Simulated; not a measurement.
# Hf, first-principles data

Hf:
```yaml
crystal:
  lattice:
    - [3.17120, 0.00000, 0.00000]
    - [-1.58560, 2.74634, 0.00000]
    - [0.00000, 0.00000, 5.01671]
  atoms:
    - { symbol: Hf, position: [0.33333, 0.66667, 0.75000] }
    - { symbol: Hf, position: [0.66667, 0.33333, 0.25000] }
```

Space group P6_3/mmc (No. 194), hcp (Mg type); conventional cell a = 3.171 Å, b = 3.171 Å, c = 5.017 Å, α = 90.00°, β = 90.00°, γ = 120.00°.

Method: DFT-PBE+D3(BJ) with PAW potentials. The cell and atoms are relaxed at this level. Other levels are named where they apply.

Cell and energy:

```yaml
volume_per_atom: 21.85 Å³
density: 13.57 g/cm³
```

Electronic structure:

```yaml
electronic_character: metallic (no gap)
Density of states at the Fermi level: 0.69 states/eV per atom (mean over ±0.08 eV)
```

Mechanics:

```yaml
Bulk modulus (Birch–Murnaghan fit): 112 GPa
Pressure derivative B′: 3.4
Elastic constants (relaxed ions, GPa): C11 = 183, C12 = 77.8, C13 = 69.4, C33 = 207, C44 = 51.7
mechanical_stability: stable (all eigenvalues of C positive)
hill_bulk_and_shear_moduli: 112 and 54.6 GPa
Young's modulus: 141 GPa
Poisson's ratio: 0.29
debye_temperature_from_the_elastic_constants: 238 K
```

Measured values beside these (the calculation is for a static lattice, so differences also hold thermal and zero-point effects unless the basis says static lattice):

| quantity | measured | PBE+D3(BJ) | basis and source |
|---|---|---|---|
| V (Å³/atom) | 22.30 | 21.85 | static lattice; 0 K; as given in K. Lejaeghere, V. Van Speybroeck, G. Van Oost et al., Critical reviews in solid state and materials sciences (2013), arXiv:1204.2733 |
| B₀ (GPa) | 110 | 112 | static lattice; 0 K; zero-point energy and finite temperature contributions removed; as given in Vázquez-Parga, Fernández-Martínez, Viñes, J. Chem. Theory Comput. (2023), doi:10.1021/acs.jctc.3c00612 |

Symmetry was held in the PBE+D3(BJ) relaxation. No spin polarisation was allowed. The pairwise dispersion correction was not fitted to metals. As this level gives no gap, shear constants depend on the k-mesh and smearing (Fermi–Dirac, 0.1 eV here). Axis ratios of metals converge slowly with the k-mesh, so a and c are less sure than the volume. Spin–orbit coupling is left out wherever it is not named.

Potentials: the later of the program's two PAW sets.
